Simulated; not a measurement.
# AlH (singlet): correlated methods under varied settings

What do other methods and options give for AlH (singlet) at this geometry, and how long do they take?

The runs use an electronic-structure code, Gaussian basis; the settings change from run to run.

16 further runs of the same task are left out: 3 for a known fault of the program, 4 that didn't finish, 9 set aside as unsound or not needed.

## Step 1: The geometry

The geometry is a PBE0/def2-TZVPD stationary point (not a proven minimum) of the parent state, kept for this charge and spin.

2 atoms, charge 0, spin multiplicity 1.

Atoms are counted from 1 here; the program's logs count them from 0.

Bond lengths: Al1–H2 1.706 Å.

## Step 2: NEVPT2(2,5)/def2-mTZVP

File in.yaml:

```yaml
crystal:
  periodic: [false, false, false]
  atoms:
    - {symbol: Al, position_ang: [0.000000, 0.000000, 0.000000]}
    - {symbol: H, position_ang: [0.000000, 0.000000, 1.706067]}
basis:
  gaussian: {orbitals: def2-mTZVP}
correlation: {method: sc_nevpt2, electrons: valence, active_space: {window: {electrons: 2, orbitals: 5}}}
```

Command:

```bash
> dft run in.yaml --threads 1 --pin off --events-out ev --progress --plain --max-ram 2393MiB
```

Log:

```text
Functional definition: HF
  name "HF"
  cite "Fock, Z. Phys. 61, 126 (1930) doi:10.1007/BF01340294"
  parent pbe
  exchange = exact_x
  correlation = 0
229 factors; integrals over basis functions are off by at most 5.4e-4 eV
mean field evaluation 1: about -6597.1699 eV, gradient 6.6e0 eV
mean field evaluation 2: about -6597.1700 eV, gradient 6.6e0 eV
mean field evaluation 4: about -6597.4712 eV, gradient 4.4e-1 eV
mean field evaluation 8: about -6597.4729 eV, gradient 2.2e-6 eV
mean field -6597.47285868 eV, -242.4526556288 hartree, gradient 1.5e-6 eV, S^2 0.000000; 0 other end points of the search recorded, 0 dependent functions left out; unrestricted orbitals would lower it
reference -6597.47285868 eV, -242.4526556288 hartree; 7, 7 occupied and 18, 18 virtual orbitals, 229 factors
state -6598.33643150 eV, -242.4843913445 hartree
state -6598.33643150 eV, -242.4843913445 hartree; corrected -6598.81505898 eV, -242.5019805802 hartree
Total energy: -6598.81505898 eV, -242.5019805802 hartree
```

It took 1 s on 1 thread of Intel Xeon at 2.50GHz, shared host.

From the report: 11 determinants; active occupations 1.89, 0.05, 0.05, 0.01, 0.00.

## Step 3: HF/x2c-TZVPPall

File in.yaml:

```yaml
crystal:
  periodic: [false, false, false]
  atoms:
    - {symbol: Al, position_ang: [0.000000, 0.000000, 0.000000]}
    - {symbol: H, position_ang: [0.000000, 0.000000, 1.706067]}
basis:
  gaussian: {orbitals: x2c-TZVPPall}
magnetization: {spin_polarized: false}
hamiltonian: {xc: hf}
scf: {lower_state_search: full}
output: {orbitals: {seedname: orbitals}}
```

Same command.

Log:

```text
Functional definition: HF
  name "HF"
  cite "Fock, Z. Phys. 61, 126 (1930) doi:10.1007/BF01340294"
  parent pbe
  exchange = exact_x
  correlation = 0
393 factors; their error is unknown
mean field evaluation 1: about -6609.0238 eV, gradient 6.9e0 eV
mean field evaluation 2: about -6609.3247 eV, gradient 2.0e0 eV
mean field evaluation 4: about -6609.3541 eV, gradient 1.0e-1 eV
mean field evaluation 8: about -6609.4511 eV, gradient 2.6e-5 eV
mean field -6609.45113703 eV, -242.8928492391 hartree, gradient 2.6e-5 eV, S^2 0.000000; 0 other end points of the search recorded, 0 dependent functions left out
reference -6609.45113703 eV, -242.8928492391 hartree; 7, 7 occupied and 49, 49 virtual orbitals, 393 factors
Total energy: -6609.45113703 eV, -242.8928492391 hartree
Relativity: scalar
```

Run time: 0.73 s. Hardware: 1 thread of Intel Xeon at 2.50GHz, shared host.

## Step 4: CASSCF(4,4)/6-31G*

File in.yaml:

```yaml
crystal:
  periodic: [false, false, false]
  atoms:
    - {symbol: Al, position_ang: [0.000000, 0.000000, 0.000000]}
    - {symbol: H, position_ang: [0.000000, 0.000000, 1.706067]}
basis:
  gaussian: {orbitals: "6-31G*"}
correlation: {active_space: {window: {electrons: 4, orbitals: 4}, states: [{multiplicity: 1, weights: [1, 0.5]}]}}
```

Launched as before.

Log:

```text
Functional definition: HF
  name "HF"
  cite "Fock, Z. Phys. 61, 126 (1930) doi:10.1007/BF01340294"
  parent pbe
  exchange = exact_x
  correlation = 0
323 factors; integrals over basis functions are off by at most 2.1e-7 eV
mean field evaluation 1: about -6596.7768 eV, gradient 6.2e0 eV
mean field evaluation 2: about -6596.7782 eV, gradient 6.2e0 eV
mean field evaluation 4: about -6597.0566 eV, gradient 3.5e-1 eV
mean field evaluation 8: about -6597.0578 eV, gradient 2.6e-4 eV
mean field -6597.05776477 eV, -242.4374012088 hartree, gradient 1.9e-6 eV, S^2 0.000000; 0 other end points of the search recorded, 0 dependent functions left out
reference -6597.05776477 eV, -242.4374012088 hartree; 7, 7 occupied and 14, 14 virtual orbitals, 323 factors
state -6597.66406820 eV, -242.4596824491 hartree
state -6594.78694155 eV, -242.3539499949 hartree
Total energy: -6596.70502598 eV, -242.4244382977 hartree
```

It took 1.1 s on 1 thread of Intel Xeon at 2.50GHz, shared host.

From the report: 36 determinants; active occupations (of the averaged states) 1.96, 1.64, 0.36, 0.04.

## Step 5: CCSD(T) on RHF/6-31G*

File in.yaml:

```yaml
crystal:
  periodic: [false, false, false]
  atoms:
    - {symbol: Al, position_ang: [0.000000, 0.000000, 0.000000]}
    - {symbol: H, position_ang: [0.000000, 0.000000, 1.706067]}
basis:
  gaussian: {orbitals: "6-31G*"}
magnetization: {spin_polarized: false}
correlation: {method: ccsd_t, electrons: valence}
scf: {lower_state_search: full}
```

Launched as before.

Log:

```text
Functional definition: HF
  name "HF"
  cite "Fock, Z. Phys. 61, 126 (1930) doi:10.1007/BF01340294"
  parent pbe
  exchange = exact_x
  correlation = 0
197 factors; integrals over basis functions are off by at most 7.7e-4 eV
mean field evaluation 1: about -6596.7769 eV, gradient 6.2e0 eV
mean field evaluation 2: about -6596.7783 eV, gradient 6.2e0 eV
mean field evaluation 4: about -6597.0566 eV, gradient 3.5e-1 eV
mean field evaluation 8: about -6597.0578 eV, gradient 1.7e-4 eV
mean field evaluation 16: about -6597.0578 eV, gradient 9.8e-7 eV
mean field -6597.05776670 eV, -242.4374012800 hartree, gradient 9.8e-7 eV, S^2 0.000000; 0 other end points of the search recorded, 0 dependent functions left out; unrestricted orbitals would lower it
5 core orbitals not correlated: weight in the atoms' cores, before any rotation towards them, 1.000 or more for the frozen orbitals, at most 0.000 for the correlated occupied ones
reference -6597.05776670 eV, -242.4374012800 hartree; 2, 2 occupied and 14, 14 virtual orbitals, 197 factors
second order -1.14489834 eV of doubles, -0.00000000 eV of singles
cycle   1  -1.46614005 eV  change   -3.2e-1 eV  update   6.5e-2
cycle   2  -1.67075157 eV  change   -2.0e-1 eV  update   3.1e-2
cycle   3  -1.67428978 eV  change   -3.5e-3 eV  update   6.0e-3
cycle   4  -1.67666547 eV  change   -2.4e-3 eV  update   1.3e-3
cycle   5  -1.67611576 eV  change    5.5e-4 eV  update   3.4e-4
cycle   6  -1.67604377 eV  change    7.2e-5 eV  update   9.9e-5
cycle   7  -1.67609960 eV  change   -5.6e-5 eV  update   3.4e-5
cycle   8  -1.67606756 eV  change    3.2e-5 eV  update   8.0e-6
cycle   9  -1.67607501 eV  change   -7.5e-6 eV  update   2.1e-6
cycle  10  -1.67607377 eV  change    1.2e-6 eV  update   3.9e-7
perturbative correction -0.02316467 eV, -0.0008512860 hartree
Total energy: -6598.75700514 eV, -242.4998471409 hartree
```

Wall time 0.49 s (1 thread of Intel Xeon at 2.50GHz, shared host).

From the report: correlation -1.6992 eV; T1 0.017; largest double amplitude 0.09.

## Step 6: CCSD on RHF/def2-mTZVP

File in.yaml:

```yaml
crystal:
  periodic: [false, false, false]
  atoms:
    - {symbol: Al, position_ang: [0.000000, 0.000000, 0.000000]}
    - {symbol: H, position_ang: [0.000000, 0.000000, 1.706067]}
basis:
  gaussian: {orbitals: def2-mTZVP}
magnetization: {spin_polarized: false}
correlation: {method: ccsd, electrons: outside_noble_gas}
```

Same command.

Log:

```text
Functional definition: HF
  name "HF"
  cite "Fock, Z. Phys. 61, 126 (1930) doi:10.1007/BF01340294"
  parent pbe
  exchange = exact_x
  correlation = 0
229 factors; integrals over basis functions are off by at most 5.4e-4 eV
mean field evaluation 1: about -6597.1699 eV, gradient 6.6e0 eV
mean field evaluation 2: about -6597.1700 eV, gradient 6.6e0 eV
mean field evaluation 4: about -6597.4712 eV, gradient 4.4e-1 eV
mean field evaluation 8: about -6597.4729 eV, gradient 2.2e-6 eV
mean field evaluation 16: about -6597.4728 eV, gradient 8.1e-2 eV
mean field -6597.47285868 eV, -242.4526556288 hartree, gradient 1.5e-6 eV, S^2 0.000000; 0 other end points of the search recorded, 0 dependent functions left out; unrestricted orbitals would lower it
5 core orbitals not correlated: weight in the atoms' cores, before any rotation towards them, 1.000 or more for the frozen orbitals, at most 0.000 for the correlated occupied ones
reference -6597.47285868 eV, -242.4526556288 hartree; 2, 2 occupied and 18, 18 virtual orbitals, 229 factors
second order -1.06853363 eV of doubles, -0.00000000 eV of singles
cycle   1  -1.36560243 eV  change   -3.0e-1 eV  update   6.4e-2
cycle   2  -1.56627066 eV  change   -2.0e-1 eV  update   3.0e-2
cycle   3  -1.56851406 eV  change   -2.2e-3 eV  update   5.5e-3
cycle   4  -1.57024103 eV  change   -1.7e-3 eV  update   1.0e-3
cycle   5  -1.56980738 eV  change    4.3e-4 eV  update   2.7e-4
cycle   6  -1.56969749 eV  change    1.1e-4 eV  update   7.5e-5
cycle   7  -1.56976038 eV  change   -6.3e-5 eV  update   2.2e-5
cycle   8  -1.56973955 eV  change    2.1e-5 eV  update   6.4e-6
cycle   9  -1.56974037 eV  change   -8.2e-7 eV  update   2.1e-6
Total energy: -6599.04259905 eV, -242.5103425234 hartree
```

It took 0.63 s on 1 thread of Intel Xeon at 2.50GHz, shared host.

From the report: correlation -1.5697 eV; T1 0.016; largest double amplitude 0.09.

## Step 7: MP2 on UHF/aug-cc-pVDZ

File in.yaml:

```yaml
crystal:
  periodic: [false, false, false]
  atoms:
    - {symbol: Al, position_ang: [0.000000, 0.000000, 0.000000]}
    - {symbol: H, position_ang: [0.000000, 0.000000, 1.706067]}
basis:
  gaussian: {orbitals: aug-cc-pVDZ}
magnetization: {spin_polarized: true, initial_magnetization: 0}
correlation: {method: mp2, electrons: all}
```

The command is unchanged.

Log:

```text
Functional definition: HF
  name "HF"
  cite "Fock, Z. Phys. 61, 126 (1930) doi:10.1007/BF01340294"
  parent pbe
  exchange = exact_x
  correlation = 0
356 factors; integrals over basis functions are off by at most 5.8e-4 eV
mean field evaluation 1: about -6597.1407 eV, gradient 4.8e0 eV
mean field evaluation 2: about -6597.1406 eV, gradient 4.8e0 eV
mean field evaluation 4: about -6597.5064 eV, gradient 3.4e-1 eV
mean field evaluation 8: about -6597.5093 eV, gradient 9.2e-5 eV
mean field evaluation 16: about -6597.5181 eV, gradient 9.1e-3 eV
mean field evaluation 32: about -6591.8727 eV, gradient 6.3e-2 eV
mean field evaluation 64: about -6592.1609 eV, gradient 1.6e0 eV
mean field evaluation 96: about -6597.3438 eV, gradient 1.7e0 eV
mean field evaluation 128: about -6595.5736 eV, gradient 1.7e-1 eV
mean field -6597.51808975 eV, -242.4543178398 hartree, gradient 3.1e-6 eV, S^2 0.135064; 14 other end points of the search recorded, 0 dependent functions left out
reference -6597.51808975 eV, -242.4543178398 hartree; 7, 7 occupied and 29, 29 virtual orbitals, 356 factors
second order -1.53305525 eV of doubles, -0.00000000 eV of singles
Total energy: -6599.05114500 eV, -242.5106565813 hartree
```

It took 4.4 s on 1 thread of Intel Xeon at 2.50GHz, shared host.

From the report: ⟨S²⟩ of the determinant 0.135 (pure singlet: 0.00).

## Step 8: FCI/aug-cc-pVDZ

File in.yaml:

```yaml
crystal:
  periodic: [false, false, false]
  atoms:
    - {symbol: Al, position_ang: [0.000000, 0.000000, 0.000000]}
    - {symbol: H, position_ang: [0.000000, 0.000000, 1.706067]}
basis:
  gaussian: {orbitals: aug-cc-pVDZ}
correlation: {method: fci, electrons: outside_noble_gas}
scf: {lower_state_search: off}
```

Launched as before.

Log:

```text
Functional definition: HF
  name "HF"
  cite "Fock, Z. Phys. 61, 126 (1930) doi:10.1007/BF01340294"
  parent pbe
  exchange = exact_x
  correlation = 0
these checks for a lower state are left out or cut short: stability, starts, cluster_reference, orbital_swaps, neighbouring_geometries, increment
593 factors; integrals over basis functions are off by at most 1.7e-7 eV
mean field evaluation 1: about -6597.1407 eV, gradient 6.9e0 eV
mean field evaluation 2: about -6597.1406 eV, gradient 6.8e0 eV
mean field evaluation 4: about -6597.5063 eV, gradient 4.8e-1 eV
mean field evaluation 8: about -6597.5093 eV, gradient 8.3e-5 eV
mean field -6597.50930418 eV, -242.4539949763 hartree, gradient 6.9e-7 eV, S^2 0.000000; 0 other end points of the search recorded, 0 dependent functions left out
5 core orbitals not correlated: weight in the atoms' cores, before any rotation towards them, 1.000 or more for the frozen orbitals, at most 0.000 for the correlated occupied ones
reference -6597.50930418 eV, -242.4539949763 hartree; 2, 2 occupied and 29, 29 virtual orbitals, 593 factors
state -6599.63748728 eV, -242.5322042628 hartree
Total energy: -6599.63748728 eV, -242.5322042628 hartree
Checks for a lower state left out: stability, starts, cluster_reference, orbital_swaps, neighbouring_geometries, increment
```

Wall time 2.3 s (1 thread of Intel Xeon at 2.50GHz, shared host).

From the report: 56,467 determinants, symmetry A1.

## Step 9: CCSDT(Q)/B on RHF/def2-mTZVP

File in.yaml:

```yaml
crystal:
  periodic: [false, false, false]
  atoms:
    - {symbol: Al, position_ang: [0.000000, 0.000000, 0.000000]}
    - {symbol: H, position_ang: [0.000000, 0.000000, 1.706067]}
basis:
  gaussian: {orbitals: def2-mTZVP}
magnetization: {spin_polarized: false}
correlation: {method: ccsdt_q_b, electrons: all}
```

Launched as before.

Log:

```text
Functional definition: HF
  name "HF"
  cite "Fock, Z. Phys. 61, 126 (1930) doi:10.1007/BF01340294"
  parent pbe
  exchange = exact_x
  correlation = 0
362 factors; integrals over basis functions are off by at most 9.1e-8 eV
mean field evaluation 1: about -6597.1700 eV, gradient 6.6e0 eV
mean field evaluation 2: about -6597.1700 eV, gradient 6.6e0 eV
mean field evaluation 4: about -6597.4711 eV, gradient 4.4e-1 eV
mean field evaluation 8: about -6597.4729 eV, gradient 1.6e-6 eV
mean field evaluation 16: about -6597.4728 eV, gradient 7.9e-2 eV
mean field -6597.47285901 eV, -242.4526556407 hartree, gradient 7.4e-7 eV, S^2 0.000000; 0 other end points of the search recorded, 0 dependent functions left out; unrestricted orbitals would lower it
reference -6597.47285901 eV, -242.4526556407 hartree; 7, 7 occupied and 18, 18 virtual orbitals, 362 factors
second order -3.06627102 eV of doubles, -0.00000000 eV of singles
cycle   1  -3.37041306 eV  change   -3.0e-1 eV  update   6.5e-2
cycle   2  -3.65666439 eV  change   -2.9e-1 eV  update   3.2e-2
cycle   3  -3.64266791 eV  change    1.4e-2 eV  update   7.4e-3
cycle   4  -3.64361228 eV  change   -9.4e-4 eV  update   2.8e-3
cycle   5  -3.64458426 eV  change   -9.7e-4 eV  update   5.8e-4
cycle   6  -3.64438746 eV  change    2.0e-4 eV  update   2.0e-4
cycle   7  -3.64428403 eV  change    1.0e-4 eV  update   6.5e-5
cycle   8  -3.64432146 eV  change   -3.7e-5 eV  update   2.2e-5
cycle   9  -3.64432271 eV  change   -1.3e-6 eV  update   9.1e-6
cycle  10  -3.64431874 eV  change    4.0e-6 eV  update   3.4e-6
cycle  11  -3.64431622 eV  change    2.5e-6 eV  update   1.1e-6
cycle  12  -3.64431623 eV  change   -6.3e-9 eV  update   3.2e-7
perturbative correction -0.00002699 eV, -0.0000009917 hartree
Total energy: -6601.11720222 eV, -242.5865827836 hartree
```

Run time: 5.5 s. Hardware: 1 thread of Intel Xeon at 2.50GHz, shared host.

From the report: correlation -3.6443 eV; T1 0.010; largest double amplitude 0.09.

## Step 10: BCCD on RHF/cc-pVTZ-DK

in.yaml, as its differences from that of step 9:

```diff
@@ -6,4 +6,5 @@
 basis:
-  gaussian: {orbitals: def2-mTZVP}
+  gaussian: {orbitals: cc-pVTZ-DK}
 magnetization: {spin_polarized: false}
-correlation: {method: ccsdt_q_b, electrons: all}
+correlation: {method: bccd, electrons: all}
+accuracy: high
```

Same command.

Log:

```text
Functional definition: HF
  name "HF"
  cite "Fock, Z. Phys. 61, 126 (1930) doi:10.1007/BF01340294"
  parent pbe
  exchange = exact_x
  correlation = 0
628 factors; integrals over basis functions are off by at most 3.8e-9 eV
mean field evaluation 1: about -6609.2243 eV, gradient 6.8e0 eV
mean field evaluation 2: about -6609.2254 eV, gradient 6.8e0 eV
mean field evaluation 4: about -6609.5524 eV, gradient 4.7e-1 eV
mean field evaluation 8: about -6609.5544 eV, gradient 3.4e-4 eV
mean field evaluation 16: about -6609.5524 eV, gradient 4.7e-1 eV
mean field -6609.55441822 eV, -242.8966447525 hartree, gradient 4.3e-8 eV, S^2 0.000000; 0 other end points of the search recorded, 0 dependent functions left out; unrestricted orbitals would lower it
reference -6609.55441822 eV, -242.8966447525 hartree; 7, 7 occupied and 41, 41 virtual orbitals, 628 factors
second order -3.40800126 eV of doubles, -0.00000000 eV of singles
cycle   1  -3.75854065 eV  change   -3.5e-1 eV  update   6.3e-2
cycle   2  -3.95944051 eV  change   -2.0e-1 eV  update   2.8e-2
cycle   3  -3.96334041 eV  change   -3.9e-3 eV  update   7.7e-3
cycle   4  -3.96536107 eV  change   -2.0e-3 eV  update   2.5e-3
cycle   5  -3.96496630 eV  change    3.9e-4 eV  update   5.8e-4
cycle   6  -3.96482545 eV  change    1.4e-4 eV  update   1.8e-4
cycle   7  -3.96491541 eV  change   -9.0e-5 eV  update   6.6e-5
cycle   8  -3.96491695 eV  change   -1.5e-6 eV  update   1.8e-5
cycle   9  -3.96491257 eV  change    4.4e-6 eV  update   4.2e-6
cycle  10  -3.96491414 eV  change   -1.6e-6 eV  update   1.2e-6
cycle  11  -3.96491421 eV  change   -7.0e-8 eV  update   3.1e-7
cycle  12  -3.96491438 eV  change   -1.6e-7 eV  update   9.7e-8
cycle  13  -3.96491425 eV  change    1.3e-7 eV  update   4.6e-8
cycle  14  -3.96491419 eV  change    6.0e-8 eV  update   2.7e-8
cycle  15  -3.96491418 eV  change    2.0e-9 eV  update   1.6e-8
cycle  16  -3.96491427 eV  change   -9.1e-8 eV  update   9.2e-8
cycle  17  -3.96491434 eV  change   -6.7e-8 eV  update   4.3e-8
cycle  18  -3.96491437 eV  change   -2.6e-8 eV  update   1.6e-8
cycle  19  -3.96491437 eV  change   -4.6e-9 eV  update   5.9e-9
cycle  20  -3.96491438 eV  change   -3.6e-9 eV  update   3.0e-9
cycle  21  -3.96491438 eV  change   1.4e-11 eV  update  5.6e-10
Total energy: -6613.51933259 eV, -243.0423526683 hartree
Relativity: scalar
```

Run time: 3.9 s. Hardware: 1 thread of Intel Xeon at 2.50GHz, shared host.

From the report: correlation -3.9649 eV; largest double amplitude 0.09.

## Step 11: The runs in one table

Where basis and cores are those of an earlier FCI/aug-cc-pVDZ run (-6599.6375 eV), and the state is the same kind, the miss against it is given.

```
                                      level         correlated  functions  energy (eV)  from FCI (meV)    time
                     NEVPT2(2,5)/def2-mTZVP            valence         25   -6598.8151                     1 s
                            HF/x2c-TZVPPall                            56   -6609.4511                  0.73 s
CASSCF(4,4)/6-31G* (mean of several states)                            21   -6596.7050                   1.1 s
                      CCSD(T) on RHF/6-31G*            valence         21   -6598.7570                  0.49 s
                     CCSD on RHF/def2-mTZVP  outside noble gas         25   -6599.0426                  0.63 s
                     MP2 on UHF/aug-cc-pVDZ                all         36   -6599.0511                   4.4 s
                            FCI/aug-cc-pVDZ  outside noble gas         36   -6599.6375             0.0   2.3 s
               CCSDT(Q)/B on RHF/def2-mTZVP                all         25   -6601.1172                   5.5 s
                     BCCD on RHF/cc-pVTZ-DK                all         48   -6613.5193                   3.9 s
```

## Step 12: Summary of results

| quantity | value |
| --- | --- |
| runs | 9 |
| quickest | CCSD(T) on RHF/6-31G*, 0.49 s |
| slowest | CCSDT(Q)/B on RHF/def2-mTZVP, 5.5 s |

In words: Total energies in different bases, with other cores or another treatment of relativity can't be set against each other. CCSDT(Q)/B on RHF/def2-mTZVP took 11 times as long as CCSD(T) on RHF/6-31G*; the jobs differ in more than the method.
